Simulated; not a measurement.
# The fluorine atom (doublet): density functionals in def2-QZVPP, part 2 of 2

Gaussian basis; def2-QZVPP, all electrons in the functionals, frozen cores in the correlation of double hybrids and RPA. Earlier steps stand in the parts before.

### 15 wB97M-V (unrestricted)

in.yaml reads:

```yaml
crystal:
  periodic: [false, false, false]
  atoms:
    - {symbol: F, position_ang: [0.000000, 0.000000, 0.000000]}
basis:
  gaussian: {orbitals: "def2-QZVPP.json"}
magnetization: {spin_polarized: true, initial_magnetization: 1}
hamiltonian: {xc: {name: wB97M-V}}
output: {orbitals: {seedname: orbitals}}
```

Started as:

```console
> dft run in.yaml --threads 1 --pin off --events-out ev --progress --plain --max-ram 2611MiB
```

Log:

```text
Functional definition: wB97M-V
  name "wB97M-V"
  cite "Mardirossian & Head-Gordon, J. Chem. Phys. 144, 214110 (2016) doi:10.1063/1.4952647"
  cite "Becke, J. Chem. Phys. 107, 8554 (1997) doi:10.1063/1.475007"
  cite "Vydrov & Van Voorhis, J. Chem. Phys. 133, 244103 (2010) doi:10.1063/1.3521275"
  # Of w^i u^j: cxij and so on, Table III.
  parameter omega = 0.3/bohr
  parameter cx = 0.15
  parameter cx01 = 1.007
  parameter cx10 = 0.259
  parameter css00 = 0.443
  parameter css04 = -1.437
  parameter css10 = -4.535
  parameter css20 = -3.390
  parameter css43 = 4.278
  parameter cos00 = 1.000
  parameter cos10 = 1.358
  parameter cos20 = 2.924
  parameter cos21 = -8.812
  parameter cos60 = -1.390
  parameter cos61 = 9.142
  parameter b = 6.0
  parameter c = 0.01
  gx(w, u) = 1 - cx + cx01*u + cx10*w
  gss(w, u) = css00 + css04*u^4 + css10*w + css20*w^2 + css43*w^4*u^3
  gos(w, u) = cos00 + cos10*w + (cos20 + cos21*u)*w^2 + (cos60 + cos61*u)*w^6
  exchange = spin_sum(e_x_unif_sr(omega)*gx(b97_w, b97_u_x)) + cx*exact_x_sr(omega) + exact_x_lr(omega)
  correlation = spin_sum(e_c_pw_mod_same_spin*gss(b97_w, b97_u_same))
      + integral(e_c_pw_mod_opposite_spin*gos(b97_w_opposite, b97_u_opposite)) + vv10(b, c)
187 factors; their error is unknown
27 factors; integrals over basis functions are off by at most 1.3e-4 eV
mean field evaluation 1: about -2714.2665 eV, gradient 6.6e0 eV
mean field evaluation 2: about -2714.3380 eV, gradient 1.1e0 eV
mean field evaluation 4: about -2714.3417 eV, gradient 7.5e-2 eV
mean field evaluation 8: about -2714.3412 eV, gradient 2.1e-3 eV
mean field -2714.34120178 eV, -99.7501993189 hartree, gradient 3.9e-5 eV, S^2 0.751794; 0 other end points of the search recorded, 0 dependent functions left out
reference -2714.34121677 eV, -99.7501998699 hartree; 5, 4 occupied and 52, 53 virtual orbitals, 187 factors
Total energy: -2714.34121677 eV, -99.7501998699 hartree
```

It took 1.1 s on 1 thread of Intel Xeon, shared host.

From the report: ⟨S²⟩ of the determinant 0.752 (pure doublet: 0.75).

### 16 HSE06 (unrestricted)

Edit in.yaml of step 15 so:

```diff
@@ -7,3 +7,2 @@
 magnetization: {spin_polarized: true, initial_magnetization: 1}
-hamiltonian: {xc: {name: wB97M-V}}
-output: {orbitals: {seedname: orbitals}}
+hamiltonian: {xc: {name: HSE06}}
```

The command is unchanged.

Log:

```text
Functional definition: HSE06
  name "HSE06"
  cite "Heyd, Scuseria & Ernzerhof, J. Chem. Phys. 118, 8207 (2003) doi:10.1063/1.1564060"
  cite "Krukau, Vydrov, Izmaylov & Scuseria, J. Chem. Phys. 125, 224106 (2006) doi:10.1063/1.2404663"
  cite "Heyd & Scuseria, J. Chem. Phys. 120, 7274 (2004) doi:10.1063/1.1668634"
  cite "Ernzerhof & Perdew, J. Chem. Phys. 109, 3313 (1998) doi:10.1063/1.476928"
  cite "Perdew, Burke & Ernzerhof, Phys. Rev. Lett. 77, 3865 (1996) doi:10.1103/PhysRevLett.77.3865"
  parent pbe
  parameter a = 0.25
  parameter omega = 0.11/bohr
  # The whole range is PBE's own exchange, as in plane waves. The composition of these papers is wPBEh.
  exchange = pbe_x - a*pbe_x_sr(omega) + a*exact_x_sr(omega)
  correlation = pbe_c
187 factors; their error is unknown
14 factors; integrals over basis functions are off by at most 2.1e-6 eV
mean field evaluation 1: about -2712.2420 eV, gradient 7.7e0 eV
mean field evaluation 2: about -2712.3356 eV, gradient 2.5e0 eV
mean field evaluation 4: about -2712.3517 eV, gradient 5.5e-2 eV
mean field evaluation 8: about -2712.3531 eV, gradient 2.0e-3 eV
mean field -2712.35311933 eV, -99.6771386366 hartree, gradient 1.5e-5 eV, S^2 0.751816; 0 other end points of the search recorded, 0 dependent functions left out
reference -2712.35313227 eV, -99.6771391120 hartree; 5, 4 occupied and 52, 53 virtual orbitals, 187 factors
Total energy: -2712.35313227 eV, -99.6771391120 hartree
```

Wall time 0.43 s (1 thread of Intel Xeon, shared host).

From the report: ⟨S²⟩ of the determinant 0.752 (pure doublet: 0.75).

### 17 B2PLYP (unrestricted)

Edit in.yaml of step 16 so:

```diff
@@ -7,2 +7,3 @@
 magnetization: {spin_polarized: true, initial_magnetization: 1}
-hamiltonian: {xc: {name: HSE06}}
+hamiltonian: {xc: {name: B2PLYP}}
+correlation: {electrons: outside_noble_gas}
```

Same command.

Log:

```text
Functional definition: B2PLYP
  name "B2PLYP"
  cite "Grimme, J. Chem. Phys. 124, 034108 (2006) doi:10.1063/1.2148954"
  cite "Becke, Phys. Rev. A 38, 3098 (1988) doi:10.1103/PhysRevA.38.3098"
  cite "Lee, Yang & Parr, Phys. Rev. B 37, 785 (1988) doi:10.1103/PhysRevB.37.785"
  parameter a = 0.53
  parameter c = 0.27
  exchange = (1 - a)*b88_x + a*exact_x
  correlation = (1 - c)*lyp_c + c*(mp2_os + mp2_ss)
361 factors; integrals over basis functions are off by at most 1.2e-4 eV
mean field evaluation 1: about -2711.8181 eV, gradient 7.5e0 eV
mean field evaluation 2: about -2711.8182 eV, gradient 7.5e0 eV
mean field evaluation 4: about -2711.9314 eV, gradient 2.4e-1 eV
mean field evaluation 8: about -2711.9317 eV, gradient 2.3e-3 eV
mean field -2711.93168885 eV, -99.6616513519 hartree, gradient 9.1e-7 eV, S^2 0.752434; 0 other end points of the search recorded, 0 dependent functions left out
1 core orbitals not correlated: weight in the atoms' cores, before any rotation towards them, 1.000 or more for the frozen orbitals, at most 0.000 for the correlated occupied ones
reference -2711.93175305 eV, -99.6616537112 hartree; 4, 3 occupied and 52, 53 virtual orbitals, 361 factors
second order -6.86811876 eV of doubles, -0.00000000 eV of singles
Total energy: -2713.78614511 eV, -99.7298013626 hartree
```

It took 0.93 s on 1 thread of Intel Xeon, shared host.

From the report: ⟨S²⟩ of the determinant 0.752 (pure doublet: 0.75).

### 18 PBE-QIDH (unrestricted)

Edit in.yaml of step 17 so:

```diff
@@ -7,3 +7,3 @@
 magnetization: {spin_polarized: true, initial_magnetization: 1}
-hamiltonian: {xc: {name: B2PLYP}}
+hamiltonian: {xc: {name: PBE-QIDH}}
 correlation: {electrons: outside_noble_gas}
```

Same command.

Log:

```text
Functional definition: PBE-QIDH
  name "PBE-QIDH"
  cite "Brémond, Sancho-García, Pérez-Jiménez & Adamo, J. Chem. Phys. 141, 031101 (2014) doi:10.1063/1.4890314"
  cite "Perdew, Burke & Ernzerhof, Phys. Rev. Lett. 77, 3865 (1996) doi:10.1103/PhysRevLett.77.3865"
  parameter a = 3^(-1/3)
  parameter c = 1/3
  exchange = (1 - a)*pbe_x + a*exact_x
  correlation = (1 - c)*pbe_c + c*(mp2_os + mp2_ss)
361 factors; integrals over basis functions are off by at most 1.2e-4 eV
mean field evaluation 1: about -2710.0724 eV, gradient 8.1e0 eV
mean field evaluation 2: about -2710.0724 eV, gradient 8.1e0 eV
mean field evaluation 4: about -2710.2150 eV, gradient 8.4e-1 eV
mean field evaluation 8: about -2710.2170 eV, gradient 4.1e-3 eV
mean field -2710.21695466 eV, -99.5986360326 hartree, gradient 2.6e-6 eV, S^2 0.752839; 0 other end points of the search recorded, 0 dependent functions left out
1 core orbitals not correlated: weight in the atoms' cores, before any rotation towards them, 1.000 or more for the frozen orbitals, at most 0.000 for the correlated occupied ones
reference -2710.21695892 eV, -99.5986361894 hartree; 4, 3 occupied and 52, 53 virtual orbitals, 361 factors
second order -6.49968022 eV of doubles, -0.00000000 eV of singles
Total energy: -2712.38351900 eV, -99.6782558035 hartree
```

Run time: 0.95 s. Hardware: 1 thread of Intel Xeon, shared host.

From the report: ⟨S²⟩ of the determinant 0.753 (pure doublet: 0.75).

### 19 Side by side

| functional | energy (eV) | ⟨S²⟩ | time |
| --- | --- | --- | --- |
| SPW92 | -2696.9462 | 0.751 | 0.4 s |
| PBE | -2712.2979 | 0.751 | 1.3 s |
| BLYP | -2714.8048 | 0.751 | 1.5 s |
| revPBE | -2714.0847 | 0.752 | 0.89 s |
| r2SCAN | -2713.8666 | 0.752 | 1.2 s |
| B97M-V | -2713.9769 | 0.753 | 0.88 s |
| PBE0 | -2712.4651 | 0.752 | 0.86 s |
| B3LYP | -2715.0339 | 0.752 | 0.91 s |
| r2SCANh | -2713.7875 | 0.753 | 2 s |
| r2SCAN0 | -2713.6733 | 0.753 | 2.1 s |
| BHLYP | -2714.3166 | 0.752 | 1 s |
| CAM-B3LYP | -2714.4015 | 0.752 | 0.64 s |
| wB97X-V | -2714.0439 | 0.752 | 1.6 s |
| wB97M-V | -2714.3412 | 0.752 | 1.1 s |
| HSE06 | -2712.3531 | 0.752 | 0.43 s |
| B2PLYP | -2713.7861 | 0.752 | 0.93 s |
| PBE-QIDH | -2712.3835 | 0.753 | 0.95 s |

Orbital levels of the runs that wrote orbitals: PBE HOMO -10.26, LUMO -9.26 eV; PBE0 HOMO -12.54, LUMO -6.66 eV; wB97M-V HOMO -15.13, LUMO -4.20 eV.

### 20 Results

What follows sums up all 2 parts.

```
                quantity                       value
spread of total energies                     18.1 eV
       quickest, slowest  SPW92 0.4 s, r2SCAN0 2.1 s
```

**Reading.** Total energies of different functionals can't be ranked; only differences within one functional count. These atomic energies are the zero for atomisation energies at the same level.
